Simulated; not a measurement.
**CH₂N (doublet): correlated methods under varied settings at distance H1–H2 along a hydrogen transfer = 0.898 Å**

Aim: run CH₂N (doublet) at one geometry under a spread of methods and options, and see what each costs and gives.

Method: the settings change from run to run; program: unnamed code, Gaussian basis.

6 further runs of the same task are left out: 1 for a known fault of the program, 1 for a mislabelled method, 4 that didn't finish.

### 1 The system

The geometry derives from fragments relaxed apart (PBE0/def2-TZVP) and kept rigid, so it is no stationary point. A hydrogen atom is moved between rigid fragments.

4 atoms, charge 0, spin multiplicity 2.

Atoms are counted from 1 here; the program's logs count them from 0.

Bond lengths: H2–C4 1.205 Å, N3–C4 1.160 Å. Angles: H2–C4–N3 180.0°.

Coordinates:

```xyz
4
charge 0, multiplicity 2
H     0.0000    0.0000   -1.5660
H     0.0000    0.0000   -0.6680
N     0.0000    0.0000    1.6971
C     0.0000    0.0000    0.5370
```

### 2 CCSD(T)/6-31G

Input file in.yaml:

```yaml
crystal:
  periodic: [false, false, false]
  atoms:
    - {symbol: H, position_ang: [0.000000, 0.000000, -1.566021]}
    - {symbol: H, position_ang: [0.000000, 0.000000, -0.668021]}
    - {symbol: N, position_ang: [0.000000, 0.000000, 1.697063]}
    - {symbol: C, position_ang: [0.000000, 0.000000, 0.536979]}
basis:
  gaussian: {orbitals: 6-31G, fitting: {mean_field: def2-universal-jkfit}, point_charges: [{charge: 0.50, position_ang: [4.210, 0.370, -0.326]}]}
magnetization: {spin_polarized: true, initial_magnetization: 1}
hamiltonian: {xc: {name: B3LYP}}
correlation: {method: ccsd_t, electrons: all, diis_vectors: 12}
```

On the command line:

```
> dft run in.yaml --threads 1 --pin off --events-out ev --progress --plain --max-ram 2393MiB
```

Output, cut to the lines that bear on the results:

```text
Functional definition: B3LYP
  name "B3LYP"
  cite "Stephens, Devlin, Chabalowski & Frisch, J. Phys. Chem. 98, 11623 (1994) doi:10.1021/j100096a001"
  cite "Becke, Phys. Rev. A 38, 3098 (1988) doi:10.1103/PhysRevA.38.3098"
  cite "Lee, Yang & Parr, Phys. Rev. B 37, 785 (1988) doi:10.1103/PhysRevB.37.785"
  cite "Vosko, Wilk & Nusair, Can. J. Phys. 58, 1200 (1980) doi:10.1139/p80-159"
[...]
188 factors; integrals over basis functions are off by at most 4.9e-2 eV
[...]
mean field -2554.17787976 eV, -93.8643057972 hartree, gradient 2.0e-6 eV, S^2 0.758022; 0 other end points of the search recorded, 0 dependent functions left out
reference -2537.70899767 eV, -93.2590855433 hartree; 8, 7 occupied and 14, 15 virtual orbitals, 188 factors
second order -6.47657890 eV of doubles, -0.27794253 eV of singles
cycle   1  -6.00754483 eV  change    7.4e-1 eV  update   9.8e-2
[...]
cycle  12  -6.47194468 eV  change    4.9e-6 eV  update   5.0e-6
perturbative correction -0.24945045 eV, -0.0091671351 hartree
Total energy: -2544.43039281 eV, -93.5060922587 hartree
```

It took 1.4 s on 1 thread of Intel Xeon Platinum 8488C, shared host.

From the report: ⟨S²⟩ of the determinant 0.758 (pure doublet: 0.75); correlation -6.7214 eV; T1 0.011; largest double amplitude 0.11. The orbitals are Kohn-Sham ones, so correlation energy and T1 don't compare with those on Hartree-Fock orbitals.

### 3 CCSD on ROHF/cc-pVDZ

Input file in.yaml:

```yaml
crystal:
  periodic: [false, false, false]
  atoms:
    - {symbol: H, position_ang: [0.000000, 0.000000, -1.566021]}
    - {symbol: H, position_ang: [0.000000, 0.000000, -0.668021]}
    - {symbol: N, position_ang: [0.000000, 0.000000, 1.697063]}
    - {symbol: C, position_ang: [0.000000, 0.000000, 0.536979]}
basis:
  gaussian: {orbitals: cc-pVDZ}
magnetization: {spin_polarized: false, initial_magnetization: 1}
correlation: {method: ccsd, electrons: valence}
scf: {lower_state_search: off}
output: {forces: true}
```

The command is unchanged.

Output, cut to the lines that bear on the results:

```text
Functional definition: HF
  name "HF"
  cite "Fock, Z. Phys. 61, 126 (1930) doi:10.1007/BF01340294"
  parent pbe
[...]
359 factors; integrals over basis functions are off by at most 5.9e-4 eV
[...]
mean field -2539.50345394 eV, -93.3250305949 hartree, gradient 1.2e-6 eV, S^2 0.750000; 0 other end points of the search recorded, 0 dependent functions left out
2 core orbitals not correlated: weight in the atoms' cores, before any rotation towards them, 1.000 or more for the frozen orbitals, at most 0.000 for the correlated occupied ones
reference -2539.50345394 eV, -93.3250305949 hartree; 6, 5 occupied and 30, 31 virtual orbitals, 359 factors
second order -8.14678245 eV of doubles, -0.08272966 eV of singles
cycle   1  -8.10695673 eV  change    1.3e-1 eV  update   8.7e-2
[...]
cycle  14  -8.55709185 eV  change    1.7e-6 eV  update   1.7e-6
[...]
Total energy: -2548.06054579 eV, -93.6394979202 hartree
Atom 0 at     0.000000     0.000000    -1.566021 Å, force    -0.000000     0.000000    -2.520209 eV/Å
Atom 1 at     0.000000     0.000000    -0.668021 Å, force     0.000000    -0.000000     2.145268 eV/Å
Atom 2 at     0.000000     0.000000     1.697063 Å, force     0.000000     0.000000     1.636065 eV/Å
Atom 3 at     0.000000     0.000000     0.536979 Å, force     0.000000    -0.000000    -1.261124 eV/Å
Dipole moment:    -0.000000     0.000000    -0.607084 e Å
Checks for a lower state left out: starts, cluster_reference, orbital_swaps, neighbouring_geometries, increment
```

Run time: 3.1 s. Hardware: 1 thread of Intel Xeon Platinum 8488C, shared host.

From the report: correlation -8.5571 eV; T1 0.027; largest double amplitude 0.10.

### 4 BCCD(T) on UHF/cc-pVDZ

in.yaml, as its differences from that of step 3:

```diff
@@ -9,5 +9,3 @@
   gaussian: {orbitals: cc-pVDZ}
-magnetization: {spin_polarized: false, initial_magnetization: 1}
-correlation: {method: ccsd, electrons: valence}
-scf: {lower_state_search: off}
-output: {forces: true}
+magnetization: {spin_polarized: true, initial_magnetization: 1}
+correlation: {method: bccd_t, electrons: valence}
```

Launched as before.

Output, cut to the lines that bear on the results:

```text
Functional definition: HF
  name "HF"
  cite "Fock, Z. Phys. 61, 126 (1930) doi:10.1007/BF01340294"
  parent pbe
[...]
359 factors; integrals over basis functions are off by at most 5.9e-4 eV
[...]
mean field -2539.76605431 eV, -93.3346809805 hartree, gradient 8.2e-7 eV, S^2 0.951006; 0 other end points of the search recorded, 0 dependent functions left out
2 core orbitals not correlated: weight in the atoms' cores, before any rotation towards them, 1.000 or more for the frozen orbitals, at most 0.000 for the correlated occupied ones
reference -2539.76605431 eV, -93.3346809805 hartree; 6, 5 occupied and 30, 31 virtual orbitals, 359 factors
second order -7.56945220 eV of doubles, -0.00000000 eV of singles
cycle   1  -7.72392305 eV  change   -1.5e-1 eV  update   1.0e-1
[...]
cycle  13  -8.26975858 eV  change   -2.9e-7 eV  update   8.1e-6
perturbative correction -0.38825823 eV, -0.0142682267 hartree
Total energy: -2548.42407112 eV, -93.6528572297 hartree
```

Run time: 2.3 s. Hardware: 1 thread of Intel Xeon Platinum 8488C, shared host.

From the report: ⟨S²⟩ of the determinant 0.951 (pure doublet: 0.75); correlation -8.6580 eV; largest double amplitude 0.10.

### 5 MP2 on UHF/cc-pVDZ

in.yaml, as its differences from that of step 4:

```diff
@@ -10,2 +10,2 @@
 magnetization: {spin_polarized: true, initial_magnetization: 1}
-correlation: {method: bccd_t, electrons: valence}
+correlation: {method: mp2, electrons: valence}
```

Same command.

Output:

```text
Functional definition: HF
  name "HF"
  cite "Fock, Z. Phys. 61, 126 (1930) doi:10.1007/BF01340294"
  parent pbe
  exchange = exact_x
  correlation = 0
359 factors; integrals over basis functions are off by at most 5.9e-4 eV
mean field evaluation 1: about -2537.3202 eV, gradient 1.9e1 eV
mean field evaluation 2: about -2537.3227 eV, gradient 1.9e1 eV
mean field evaluation 4: about -2539.4694 eV, gradient 3.2e0 eV
mean field evaluation 8: about -2539.7002 eV, gradient 5.3e-1 eV
mean field evaluation 16: about -2539.7661 eV, gradient 6.5e-7 eV
mean field -2539.76605431 eV, -93.3346809805 hartree, gradient 8.2e-7 eV, S^2 0.951006; 0 other end points of the search recorded, 0 dependent functions left out
2 core orbitals not correlated: weight in the atoms' cores, before any rotation towards them, 1.000 or more for the frozen orbitals, at most 0.000 for the correlated occupied ones
reference -2539.76605431 eV, -93.3346809805 hartree; 6, 5 occupied and 30, 31 virtual orbitals, 359 factors
second order -7.56945220 eV of doubles, -0.00000000 eV of singles
Total energy: -2547.33550650 eV, -93.6128532180 hartree
```

Run time: 0.42 s. Hardware: 1 thread of Intel Xeon Platinum 8488C, shared host.

From the report: ⟨S²⟩ of the determinant 0.951 (pure doublet: 0.75).

### 6 BCCD on ROHF/def2-SVP

in.yaml, as its differences from that of step 5:

```diff
@@ -8,4 +8,4 @@
 basis:
-  gaussian: {orbitals: cc-pVDZ}
-magnetization: {spin_polarized: true, initial_magnetization: 1}
-correlation: {method: mp2, electrons: valence}
+  gaussian: {orbitals: def2-SVP}
+magnetization: {spin_polarized: false, initial_magnetization: 1}
+correlation: {method: bccd, electrons: valence}
```

Same command.

Output, cut to the lines that bear on the results:

```text
Functional definition: HF
  name "HF"
  cite "Fock, Z. Phys. 61, 126 (1930) doi:10.1007/BF01340294"
  parent pbe
[...]
392 factors; integrals over basis functions are off by at most 1.1e-3 eV
[...]
mean field -2537.23026777 eV, -93.2414925440 hartree, gradient 1.8e-6 eV, S^2 0.750000; 0 other end points of the search recorded, 0 dependent functions left out
2 core orbitals not correlated: weight in the atoms' cores, before any rotation towards them, 1.000 or more for the frozen orbitals, at most 0.000 for the correlated occupied ones
reference -2537.23026777 eV, -93.2414925440 hartree; 6, 5 occupied and 30, 31 virtual orbitals, 392 factors
second order -8.15466425 eV of doubles, -0.08083007 eV of singles
cycle   1  -8.11097098 eV  change    1.3e-1 eV  update   8.8e-2
[...]
cycle  13  -8.51539958 eV  change   -6.0e-6 eV  update   8.8e-6
Total energy: -2545.74566735 eV, -93.5544277067 hartree
```

Wall time 1.6 s (1 thread of Intel Xeon Platinum 8488C, shared host).

From the report: correlation -8.5154 eV; largest double amplitude 0.10.

### 7 CASSCF(7,6)/cc-pVDZ

in.yaml, as its differences from that of step 6:

```diff
@@ -8,4 +8,6 @@
 basis:
-  gaussian: {orbitals: def2-SVP}
+  gaussian: {orbitals: cc-pVDZ}
 magnetization: {spin_polarized: false, initial_magnetization: 1}
-correlation: {method: bccd, electrons: valence}
+correlation: {active_space: {window: {electrons: 7, orbitals: 6}, states: [{multiplicity: 2, weights: [1, 1, 0.5, 1]}]}}
+accuracy: high
+output: {forces: true}
```

Same command.

Output, cut to the lines that bear on the results:

```text
Functional definition: HF
  name "HF"
  cite "Fock, Z. Phys. 61, 126 (1930) doi:10.1007/BF01340294"
  parent pbe
[...]
716 factors; integrals over basis functions are off by at most 3.3e-9 eV
[...]
mean field -2539.50348153 eV, -93.3250316089 hartree, gradient 2.2e-8 eV, S^2 0.750000; 0 other end points of the search recorded, 0 dependent functions left out
reference -2539.50348153 eV, -93.3250316089 hartree; 8, 7 occupied and 30, 31 virtual orbitals, 716 factors
state -2541.16363100 eV, -93.3860409766 hartree
state -2537.30744256 eV, -93.2443286655 hartree
state -2537.29986306 eV, -93.2440501239 hartree
state -2536.30015935 eV, -93.2073116899 hartree
[...]
Total energy: -2538.12033270 eV, -93.2742018269 hartree
Atom 0 at     0.000000     0.000000    -1.566021 Å, force     0.000000    -0.000000    -1.029012 eV/Å
Atom 1 at     0.000000     0.000000    -0.668021 Å, force     0.000000    -0.000000    -4.959681 eV/Å
Atom 2 at     0.000000     0.000000     1.697063 Å, force     0.000000    -0.000000     3.834234 eV/Å
Atom 3 at     0.000000     0.000000     0.536979 Å, force    -0.000000     0.000000     2.154459 eV/Å
Dipole moment:     0.000000    -0.000000     0.467862 e Å
```

It took 6.5 s on 1 thread of Intel Xeon Platinum 8488C, shared host.

From the report: 300 determinants; active occupations (of the averaged states) 1.79, 1.72, 1.69, 1.65, 0.07, 0.07.

### 8 CCSDT on ROHF/cc-pVDZ

Input file in.yaml:

```yaml
crystal:
  periodic: [false, false, false]
  atoms:
    - {symbol: H, position_ang: [0.000000, 0.000000, -1.566021]}
    - {symbol: H, position_ang: [0.000000, 0.000000, -0.668021]}
    - {symbol: N, position_ang: [0.000000, 0.000000, 1.697063]}
    - {symbol: C, position_ang: [0.000000, 0.000000, 0.536979]}
basis:
  gaussian: {orbitals: cc-pVDZ, fitting: {mean_field: def2-universal-jkfit}}
magnetization: {spin_polarized: false, initial_magnetization: 1}
correlation: {method: ccsdt, electrons: valence}
scf: {lower_state_search: full}
```

The command is unchanged.

Output, cut to the lines that bear on the results:

```text
Functional definition: HF
  name "HF"
  cite "Fock, Z. Phys. 61, 126 (1930) doi:10.1007/BF01340294"
  parent pbe
[...]
188 factors; integrals over basis functions are off by at most 2.9e-1 eV
[...]
mean field -2539.50218200 eV, -93.3249838523 hartree, gradient 1.2e-6 eV, S^2 0.750000; 5 other end points of the search recorded, 0 dependent functions left out
[...]
2 core orbitals not correlated: weight in the atoms' cores, before any rotation towards them, 1.000 or more for the frozen orbitals, at most 0.000 for the correlated occupied ones
reference -2539.50218200 eV, -93.3249838523 hartree; 6, 5 occupied and 30, 31 virtual orbitals, 188 factors
second order -8.14599895 eV of doubles, -0.08274090 eV of singles
cycle   1  -8.10703125 eV  change    1.2e-1 eV  update   1.0e-1
[...]
cycle  19  -8.93137152 eV  change   -8.1e-7 eV  update   1.1e-6
Total energy: -2548.43355352 eV, -93.6532057017 hartree
```

It took 11 s on 1 thread of Intel Xeon Platinum 8488C, shared host.

From the report: correlation -8.9314 eV; T1 0.028; largest double amplitude 0.11.

### 9 BCCD(T)/cc-pVDZ

in.yaml, as its differences from that of step 8:

```diff
@@ -8,5 +8,7 @@
 basis:
-  gaussian: {orbitals: cc-pVDZ, fitting: {mean_field: def2-universal-jkfit}}
+  gaussian: {orbitals: cc-pVDZ}
 magnetization: {spin_polarized: false, initial_magnetization: 1}
-correlation: {method: ccsdt, electrons: valence}
-scf: {lower_state_search: full}
+hamiltonian: {xc: {name: r2SCAN}}
+correlation: {method: bccd_t, electrons: all, diis_vectors: 2}
+scf: {omitted_lower_state_checks: [cluster_reference]}
+output: {forces: true}
```

The command is unchanged.

Output, cut to the lines that bear on the results:

```text
Functional definition: r2SCAN
  name "r2SCAN"
  cite "Furness, Kaplan, Ning, Perdew & Sun, J. Phys. Chem. Lett. 11, 8208 (2020) doi:10.1021/acs.jpclett.0c02405"
  cite "Furness, Kaplan, Ning, Perdew & Sun, J. Phys. Chem. Lett. 11, 9248 (2020) doi:10.1021/acs.jpclett.0c03077"
  parent r2scan
[...]
359 factors; integrals over basis functions are off by at most 5.9e-4 eV
[...]
mean field -2553.73552987 eV, -93.8480497385 hartree, gradient 3.8e-6 eV, S^2 0.750000; 0 other end points of the search recorded, 0 dependent functions left out
reference -2539.08566165 eV, -93.3096770115 hartree; 8, 7 occupied and 30, 31 virtual orbitals, 359 factors
second order -8.82254873 eV of doubles, -0.40236971 eV of singles
cycle   1  -8.60008447 eV  change    6.2e-1 eV  update   1.0e-1
[...]
cycle  19  -9.05989615 eV  change    1.6e-6 eV  update   2.2e-6
perturbative correction -0.39062984 eV, -0.0143553818 hartree
[...]
Total energy: -2548.53618764 eV, -93.6569774358 hartree
Atom 0 at     0.000000     0.000000    -1.566021 Å, force    -0.000000     0.000000    -2.484024 eV/Å
Atom 1 at     0.000000     0.000000    -0.668021 Å, force     0.000000     0.000000     2.048377 eV/Å
Atom 2 at     0.000000     0.000000     1.697063 Å, force    -0.000000     0.000000     2.370733 eV/Å
Atom 3 at     0.000000     0.000000     0.536979 Å, force     0.000000    -0.000000    -1.935086 eV/Å
Dipole moment:     0.000000    -0.000000    -0.590324 e Å
Checks for a lower state left out: cluster_reference
```

Run time: 13 s. Hardware: 1 thread of Intel Xeon Platinum 8488C, shared host.

From the report: correlation -9.4505 eV; largest double amplitude 0.10.

### 10 All runs side by side

Where basis and cores are those of an earlier UCCSDT(Q)/cc-pVDZ run (-2548.4773 eV), and the state is the same kind, the miss against it is given.

```csv
level,correlated,functions,energy (eV),from UCCSDT(Q) (meV),time
"CCSD(T)/6-31G (beside a point charge, on B3LYP orbitals)",all,22,-2544.4304,,1.4 s
CCSD on ROHF/cc-pVDZ,valence,38,-2548.0605,416.8,3.1 s
BCCD(T) on UHF/cc-pVDZ,valence,38,-2548.4241,53.3,2.3 s
MP2 on UHF/cc-pVDZ,valence,38,-2547.3355,1141.8,0.42 s
BCCD on ROHF/def2-SVP,valence,38,-2545.7457,,1.6 s
"CASSCF(7,6)/cc-pVDZ (mean of several states)",,38,-2538.1203,,6.5 s
CCSDT on ROHF/cc-pVDZ,valence,38,-2548.4336,43.8,11 s
BCCD(T)/cc-pVDZ (on r2SCAN orbitals),all,38,-2548.5362,,13 s
```

### 11 What came out

| quantity | value |
| --- | --- |
| runs | 8 |
| quickest | MP2 on UHF/cc-pVDZ, 0.42 s |
| slowest | BCCD(T)/cc-pVDZ (on r2SCAN orbitals), 13 s |

Total energies in different bases, with other cores or another treatment of relativity can't be set against each other. BCCD(T)/cc-pVDZ (on r2SCAN orbitals) took 30 times as long as MP2 on UHF/cc-pVDZ; the jobs differ in more than the method. Among the correlated runs with a miss given, it spans +44 to +1142 meV.
